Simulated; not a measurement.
# LiNH (doublet): PBE, BLYP, r2SCAN, B97M-V, PBE0, B3LYP, wB97M-V, B2PLYP over vertical spin and charge gaps, def2-QZVPP, part 2 of 3

Gaussian basis; def2-QZVPP, all electrons in the functionals, frozen cores in the correlation of double hybrids and RPA.

## (14) B97M-V, charge 0, doublet

Input file in.yaml:

```yaml
crystal:
  periodic: [false, false, false]
  atoms:
    - {symbol: N, position_ang: [0.000000, 0.000000, 0.226500]}
    - {symbol: Li, position_ang: [0.000000, 0.000000, -1.467200]}
    - {symbol: H, position_ang: [0.000000, 0.000000, 1.240700]}
basis:
  gaussian: {orbitals: "def2-QZVPP.json"}
magnetization: {spin_polarized: true, initial_magnetization: 1}
hamiltonian: {xc: {name: B97M-V}}
```

Started as:

```bash
$ dft run in.yaml --threads 1 --pin off --events-out ev --progress --plain --max-ram 2393MiB
```

The log of the run, cut to the lines that bear on the results:

```text
Functional definition: B97M-V
  name "B97M-V"
  cite "Mardirossian & Head-Gordon, J. Chem. Phys. 142, 074111 (2015) doi:10.1063/1.4907719"
  cite "Becke, J. Chem. Phys. 107, 8554 (1997) doi:10.1063/1.475007"
  cite "Vydrov & Van Voorhis, J. Chem. Phys. 133, 244103 (2010) doi:10.1063/1.3521275"
  # Of w^i u^j: cxij and so on, Table III.
[...]
  gx(w, u) = cx00 + cx01*u + cx02*u^2 + (cx10 + cx11*u)*w
[...]
  gos(w, u) = cos00 + cos01*u + cos03*u^3 + cos10*w + cos32*w^3*u^2
[...]
      + integral(e_c_pw_mod_opposite_spin*gos(b97_w_opposite, b97_u_opposite)) + vv10(b, c)
404 factors; their error is unknown
[...]
mean field -1710.00457253 eV, -62.8415089579 hartree, gradient 8.9e-5 eV, S^2 0.757589; 2 other end points of the search recorded, 0 dependent functions left out
reference -1710.00467255 eV, -62.8415126335 hartree; 6, 5 occupied and 116, 117 virtual orbitals, 404 factors
Total energy: -1710.00467255 eV, -62.8415126335 hartree
```

It took 12 s on 1 thread of Arm Neoverse V1, shared host.

From the report: ⟨S²⟩ of the determinant 0.758 (pure doublet: 0.75).

## (15) B97M-V, charge 0, quartet

Changes to in.yaml since step 14:

```diff
@@ -8,3 +8,3 @@
   gaussian: {orbitals: "def2-QZVPP.json"}
-magnetization: {spin_polarized: true, initial_magnetization: 1}
+magnetization: {spin_polarized: true, initial_magnetization: 3}
 hamiltonian: {xc: {name: B97M-V}}
```

The command is unchanged.

The log of the run, cut to the lines that bear on the results:

```text
Functional definition: B97M-V
  name "B97M-V"
  cite "Mardirossian & Head-Gordon, J. Chem. Phys. 142, 074111 (2015) doi:10.1063/1.4907719"
  cite "Becke, J. Chem. Phys. 107, 8554 (1997) doi:10.1063/1.475007"
  cite "Vydrov & Van Voorhis, J. Chem. Phys. 133, 244103 (2010) doi:10.1063/1.3521275"
  # Of w^i u^j: cxij and so on, Table III.
[...]
  gx(w, u) = cx00 + cx01*u + cx02*u^2 + (cx10 + cx11*u)*w
[...]
  gos(w, u) = cos00 + cos01*u + cos03*u^3 + cos10*w + cos32*w^3*u^2
[...]
      + integral(e_c_pw_mod_opposite_spin*gos(b97_w_opposite, b97_u_opposite)) + vv10(b, c)
404 factors; their error is unknown
[...]
mean field -1707.29370867 eV, -62.7418865485 hartree, gradient 4.4e-5 eV, S^2 3.757719; 0 other end points of the search recorded, 0 dependent functions left out
reference -1707.29377146 eV, -62.7418888560 hartree; 7, 4 occupied and 115, 118 virtual orbitals, 404 factors
Total energy: -1707.29377146 eV, -62.7418888560 hartree
```

Run time: 7.5 s. Hardware: 1 thread of Arm Neoverse V1, shared host; peak memory 0.25 GiB.

From the report: ⟨S²⟩ of the determinant 3.758 (pure quartet: 3.75).

From charge 0, doublet: +261.6 kJ/mol.

## (16) B97M-V, charge 1, singlet

Changes to in.yaml since step 15:

```diff
@@ -8,3 +8,4 @@
   gaussian: {orbitals: "def2-QZVPP.json"}
-magnetization: {spin_polarized: true, initial_magnetization: 3}
+total_charge: 1
+magnetization: {spin_polarized: true, initial_magnetization: 0}
 hamiltonian: {xc: {name: B97M-V}}
```

Same command.

The log of the run, cut to the lines that bear on the results:

```text
Functional definition: B97M-V
  name "B97M-V"
  cite "Mardirossian & Head-Gordon, J. Chem. Phys. 142, 074111 (2015) doi:10.1063/1.4907719"
  cite "Becke, J. Chem. Phys. 107, 8554 (1997) doi:10.1063/1.475007"
  cite "Vydrov & Van Voorhis, J. Chem. Phys. 133, 244103 (2010) doi:10.1063/1.3521275"
  # Of w^i u^j: cxij and so on, Table III.
[...]
  gx(w, u) = cx00 + cx01*u + cx02*u^2 + (cx10 + cx11*u)*w
[...]
  gos(w, u) = cos00 + cos01*u + cos03*u^3 + cos10*w + cos32*w^3*u^2
[...]
      + integral(e_c_pw_mod_opposite_spin*gos(b97_w_opposite, b97_u_opposite)) + vv10(b, c)
404 factors; their error is unknown
[...]
mean field -1702.10826282 eV, -62.5513249282 hartree, gradient 2.8e-5 eV, S^2 1.004697; 4 other end points of the search recorded, 0 dependent functions left out
reference -1702.10830698 eV, -62.5513265510 hartree; 5, 5 occupied and 117, 117 virtual orbitals, 404 factors
Total energy: -1702.10830698 eV, -62.5513265510 hartree
```

Wall time 20 s (1 thread of Arm Neoverse V1, shared host).

From the report: ⟨S²⟩ of the determinant 1.005 (pure singlet: 0.00). The determinant is far from a pure spin state, so its energy mixes those of several spin states (harmless only where they are near-degenerate, as at dissociation).

From charge 0, doublet: +761.9 kJ/mol.

## (17) B97M-V, charge 1, triplet

Changes to in.yaml since step 16:

```diff
@@ -9,3 +9,3 @@
 total_charge: 1
-magnetization: {spin_polarized: true, initial_magnetization: 0}
+magnetization: {spin_polarized: true, initial_magnetization: 2}
 hamiltonian: {xc: {name: B97M-V}}
```

Same command.

The log of the run, cut to the lines that bear on the results:

```text
Functional definition: B97M-V
  name "B97M-V"
  cite "Mardirossian & Head-Gordon, J. Chem. Phys. 142, 074111 (2015) doi:10.1063/1.4907719"
  cite "Becke, J. Chem. Phys. 107, 8554 (1997) doi:10.1063/1.475007"
  cite "Vydrov & Van Voorhis, J. Chem. Phys. 133, 244103 (2010) doi:10.1063/1.3521275"
  # Of w^i u^j: cxij and so on, Table III.
[...]
  gx(w, u) = cx00 + cx01*u + cx02*u^2 + (cx10 + cx11*u)*w
[...]
  gos(w, u) = cos00 + cos01*u + cos03*u^3 + cos10*w + cos32*w^3*u^2
[...]
      + integral(e_c_pw_mod_opposite_spin*gos(b97_w_opposite, b97_u_opposite)) + vv10(b, c)
404 factors; their error is unknown
[...]
mean field -1702.75966928 eV, -62.5752636741 hartree, gradient 6.3e-5 eV, S^2 2.009354; 0 other end points of the search recorded, 0 dependent functions left out
reference -1702.75971279 eV, -62.5752652731 hartree; 6, 4 occupied and 116, 118 virtual orbitals, 404 factors
Total energy: -1702.75971279 eV, -62.5752652731 hartree
```

Run time: 6.5 s. Hardware: 1 thread of Arm Neoverse V1, shared host.

From the report: ⟨S²⟩ of the determinant 2.009 (pure triplet: 2.00).

From charge 0, doublet: +699.0 kJ/mol.

## (18) PBE0, charge 0, doublet

Changes to in.yaml since step 17:

```diff
@@ -8,4 +8,4 @@
   gaussian: {orbitals: "def2-QZVPP.json"}
-total_charge: 1
-magnetization: {spin_polarized: true, initial_magnetization: 2}
-hamiltonian: {xc: {name: B97M-V}}
+magnetization: {spin_polarized: true, initial_magnetization: 1}
+hamiltonian: {xc: {name: PBE0}}
+output: {orbitals: {seedname: orbitals}}
```

Launched as before.

The log of the run, cut to the lines that bear on the results:

```text
Functional definition: PBE0
  name "PBE0"
  cite "Adamo & Barone, J. Chem. Phys. 110, 6158 (1999) doi:10.1063/1.478522"
  cite "Perdew, Burke & Ernzerhof, Phys. Rev. Lett. 77, 3865 (1996) doi:10.1103/PhysRevLett.77.3865"
  parent pbe
[...]
404 factors; their error is unknown
[...]
mean field -1707.27216552 eV, -62.7410948523 hartree, gradient 2.3e-5 eV, S^2 0.755213; 0 other end points of the search recorded, 0 dependent functions left out
reference -1707.27221640 eV, -62.7410967221 hartree; 6, 5 occupied and 116, 117 virtual orbitals, 404 factors
Total energy: -1707.27221640 eV, -62.7410967221 hartree
```

It took 1.9 s on 1 thread of Arm Neoverse V1, shared host.

From the report: ⟨S²⟩ of the determinant 0.755 (pure doublet: 0.75).

## (19) PBE0, charge 0, quartet

Changes to in.yaml since step 18:

```diff
@@ -8,3 +8,3 @@
   gaussian: {orbitals: "def2-QZVPP.json"}
-magnetization: {spin_polarized: true, initial_magnetization: 1}
+magnetization: {spin_polarized: true, initial_magnetization: 3}
 hamiltonian: {xc: {name: PBE0}}
```

The command is unchanged.

The log of the run, cut to the lines that bear on the results:

```text
Functional definition: PBE0
  name "PBE0"
  cite "Adamo & Barone, J. Chem. Phys. 110, 6158 (1999) doi:10.1063/1.478522"
  cite "Perdew, Burke & Ernzerhof, Phys. Rev. Lett. 77, 3865 (1996) doi:10.1103/PhysRevLett.77.3865"
  parent pbe
[...]
404 factors; their error is unknown
[...]
mean field -1704.66545367 eV, -62.6452999588 hartree, gradient 5.8e-5 eV, S^2 3.755823; 0 other end points of the search recorded, 0 dependent functions left out
reference -1704.66549003 eV, -62.6453012948 hartree; 7, 4 occupied and 115, 118 virtual orbitals, 404 factors
Total energy: -1704.66549003 eV, -62.6453012948 hartree
```

Run time: 1.9 s. Hardware: 1 thread of Arm Neoverse V1, shared host.

From the report: ⟨S²⟩ of the determinant 3.756 (pure quartet: 3.75).

From charge 0, doublet: +251.5 kJ/mol.

## (20) PBE0, charge 1, singlet

Changes to in.yaml since step 19:

```diff
@@ -8,3 +8,4 @@
   gaussian: {orbitals: "def2-QZVPP.json"}
-magnetization: {spin_polarized: true, initial_magnetization: 3}
+total_charge: 1
+magnetization: {spin_polarized: true, initial_magnetization: 0}
 hamiltonian: {xc: {name: PBE0}}
```

Same command.

The log of the run, cut to the lines that bear on the results:

```text
Functional definition: PBE0
  name "PBE0"
  cite "Adamo & Barone, J. Chem. Phys. 110, 6158 (1999) doi:10.1063/1.478522"
  cite "Perdew, Burke & Ernzerhof, Phys. Rev. Lett. 77, 3865 (1996) doi:10.1103/PhysRevLett.77.3865"
  parent pbe
[...]
404 factors; their error is unknown
[...]
mean field -1699.51219231 eV, -62.4559210967 hartree, gradient 1.5e-5 eV, S^2 1.004817; 3 other end points of the search recorded, 0 dependent functions left out
reference -1699.51221509 eV, -62.4559219338 hartree; 5, 5 occupied and 117, 117 virtual orbitals, 404 factors
Total energy: -1699.51221509 eV, -62.4559219338 hartree
```

Wall time 4.7 s (1 thread of Arm Neoverse V1, shared host).

From the report: ⟨S²⟩ of the determinant 1.005 (pure singlet: 0.00). The determinant is far from a pure spin state, so its energy mixes those of several spin states (harmless only where they are near-degenerate, as at dissociation).

From charge 0, doublet: +748.7 kJ/mol.

## (21) PBE0, charge 1, triplet

Changes to in.yaml since step 20:

```diff
@@ -9,3 +9,3 @@
 total_charge: 1
-magnetization: {spin_polarized: true, initial_magnetization: 0}
+magnetization: {spin_polarized: true, initial_magnetization: 2}
 hamiltonian: {xc: {name: PBE0}}
```

The command is unchanged.

The log of the run, cut to the lines that bear on the results:

```text
Functional definition: PBE0
  name "PBE0"
  cite "Adamo & Barone, J. Chem. Phys. 110, 6158 (1999) doi:10.1063/1.478522"
  cite "Perdew, Burke & Ernzerhof, Phys. Rev. Lett. 77, 3865 (1996) doi:10.1103/PhysRevLett.77.3865"
  parent pbe
[...]
404 factors; their error is unknown
[...]
mean field -1700.12053542 eV, -62.4782772937 hartree, gradient 8.8e-6 eV, S^2 2.006286; 0 other end points of the search recorded, 0 dependent functions left out
reference -1700.12055822 eV, -62.4782781314 hartree; 6, 4 occupied and 116, 118 virtual orbitals, 404 factors
Total energy: -1700.12055822 eV, -62.4782781314 hartree
```

It took 1.8 s on 1 thread of Arm Neoverse V1, shared host.

From the report: ⟨S²⟩ of the determinant 2.006 (pure triplet: 2.00).

From charge 0, doublet: +690.0 kJ/mol.

## (22) B3LYP, charge 0, doublet

Input file in.yaml:

```yaml
crystal:
  periodic: [false, false, false]
  atoms:
    - {symbol: N, position_ang: [0.000000, 0.000000, 0.226500]}
    - {symbol: Li, position_ang: [0.000000, 0.000000, -1.467200]}
    - {symbol: H, position_ang: [0.000000, 0.000000, 1.240700]}
basis:
  gaussian: {orbitals: "def2-QZVPP.json"}
magnetization: {spin_polarized: true, initial_magnetization: 1}
hamiltonian: {xc: {name: B3LYP}}
```

Launched as before.

The log of the run, cut to the lines that bear on the results:

```text
Functional definition: B3LYP
  name "B3LYP"
  cite "Stephens, Devlin, Chabalowski & Frisch, J. Phys. Chem. 98, 11623 (1994) doi:10.1021/j100096a001"
  cite "Becke, Phys. Rev. A 38, 3098 (1988) doi:10.1103/PhysRevA.38.3098"
  cite "Lee, Yang & Parr, Phys. Rev. B 37, 785 (1988) doi:10.1103/PhysRevB.37.785"
  cite "Vosko, Wilk & Nusair, Can. J. Phys. 58, 1200 (1980) doi:10.1139/p80-159"
[...]
404 factors; their error is unknown
[...]
mean field -1709.94689265 eV, -62.8393892611 hartree, gradient 4.5e-5 eV, S^2 0.754881; 0 other end points of the search recorded, 0 dependent functions left out
reference -1709.94714236 eV, -62.8393984381 hartree; 6, 5 occupied and 116, 117 virtual orbitals, 404 factors
Total energy: -1709.94714236 eV, -62.8393984381 hartree
```

Wall time 2.3 s (1 thread of Arm Neoverse V1, shared host).

From the report: ⟨S²⟩ of the determinant 0.755 (pure doublet: 0.75).

## (23) B3LYP, charge 0, quartet

Changes to in.yaml since step 22:

```diff
@@ -8,3 +8,3 @@
   gaussian: {orbitals: "def2-QZVPP.json"}
-magnetization: {spin_polarized: true, initial_magnetization: 1}
+magnetization: {spin_polarized: true, initial_magnetization: 3}
 hamiltonian: {xc: {name: B3LYP}}
```

Same command.

The log of the run, cut to the lines that bear on the results:

```text
Functional definition: B3LYP
  name "B3LYP"
  cite "Stephens, Devlin, Chabalowski & Frisch, J. Phys. Chem. 98, 11623 (1994) doi:10.1021/j100096a001"
  cite "Becke, Phys. Rev. A 38, 3098 (1988) doi:10.1103/PhysRevA.38.3098"
  cite "Lee, Yang & Parr, Phys. Rev. B 37, 785 (1988) doi:10.1103/PhysRevB.37.785"
  cite "Vosko, Wilk & Nusair, Can. J. Phys. 58, 1200 (1980) doi:10.1139/p80-159"
[...]
404 factors; their error is unknown
[...]
mean field -1707.14275748 eV, -62.7363391945 hartree, gradient 7.1e-5 eV, S^2 3.755073; 0 other end points of the search recorded, 0 dependent functions left out
reference -1707.14295874 eV, -62.7363465907 hartree; 7, 4 occupied and 115, 118 virtual orbitals, 404 factors
Total energy: -1707.14295874 eV, -62.7363465907 hartree
```

Run time: 1.9 s. Hardware: 1 thread of Arm Neoverse V1, shared host.

From the report: ⟨S²⟩ of the determinant 3.755 (pure quartet: 3.75).

From charge 0, doublet: +270.6 kJ/mol.

## (24) B3LYP, charge 1, singlet

Changes to in.yaml since step 23:

```diff
@@ -8,3 +8,4 @@
   gaussian: {orbitals: "def2-QZVPP.json"}
-magnetization: {spin_polarized: true, initial_magnetization: 3}
+total_charge: 1
+magnetization: {spin_polarized: true, initial_magnetization: 0}
 hamiltonian: {xc: {name: B3LYP}}
```

Launched as before.

The log of the run, cut to the lines that bear on the results:

```text
Functional definition: B3LYP
  name "B3LYP"
  cite "Stephens, Devlin, Chabalowski & Frisch, J. Phys. Chem. 98, 11623 (1994) doi:10.1021/j100096a001"
  cite "Becke, Phys. Rev. A 38, 3098 (1988) doi:10.1103/PhysRevA.38.3098"
  cite "Lee, Yang & Parr, Phys. Rev. B 37, 785 (1988) doi:10.1103/PhysRevB.37.785"
  cite "Vosko, Wilk & Nusair, Can. J. Phys. 58, 1200 (1980) doi:10.1139/p80-159"
[...]
404 factors; their error is unknown
[...]
mean field -1702.00897143 eV, -62.5476760369 hartree, gradient 1.3e-5 eV, S^2 1.003655; 3 other end points of the search recorded, 0 dependent functions left out
reference -1702.00914099 eV, -62.5476822680 hartree; 5, 5 occupied and 117, 117 virtual orbitals, 404 factors
Total energy: -1702.00914099 eV, -62.5476822680 hartree
```

It took 4.9 s on 1 thread of Arm Neoverse V1, shared host.

From the report: ⟨S²⟩ of the determinant 1.004 (pure singlet: 0.00). The determinant is far from a pure spin state, so its energy mixes those of several spin states (harmless only where they are near-degenerate, as at dissociation).

From charge 0, doublet: +765.9 kJ/mol.

## (25) B3LYP, charge 1, triplet

Changes to in.yaml since step 24:

```diff
@@ -9,3 +9,3 @@
 total_charge: 1
-magnetization: {spin_polarized: true, initial_magnetization: 0}
+magnetization: {spin_polarized: true, initial_magnetization: 2}
 hamiltonian: {xc: {name: B3LYP}}
```

The command is unchanged.

The log of the run, cut to the lines that bear on the results:

```text
Functional definition: B3LYP
  name "B3LYP"
  cite "Stephens, Devlin, Chabalowski & Frisch, J. Phys. Chem. 98, 11623 (1994) doi:10.1021/j100096a001"
  cite "Becke, Phys. Rev. A 38, 3098 (1988) doi:10.1103/PhysRevA.38.3098"
  cite "Lee, Yang & Parr, Phys. Rev. B 37, 785 (1988) doi:10.1103/PhysRevB.37.785"
  cite "Vosko, Wilk & Nusair, Can. J. Phys. 58, 1200 (1980) doi:10.1139/p80-159"
[...]
404 factors; their error is unknown
[...]
mean field -1702.55997205 eV, -62.5679249362 hartree, gradient 1.1e-5 eV, S^2 2.005419; 0 other end points of the search recorded, 0 dependent functions left out
reference -1702.56013802 eV, -62.5679310354 hartree; 6, 4 occupied and 116, 118 virtual orbitals, 404 factors
Total energy: -1702.56013802 eV, -62.5679310354 hartree
```

It took 2.2 s on 1 thread of Arm Neoverse V1, shared host.

From the report: ⟨S²⟩ of the determinant 2.005 (pure triplet: 2.00).

From charge 0, doublet: +712.7 kJ/mol.

(Continued in part 3 of 3.)
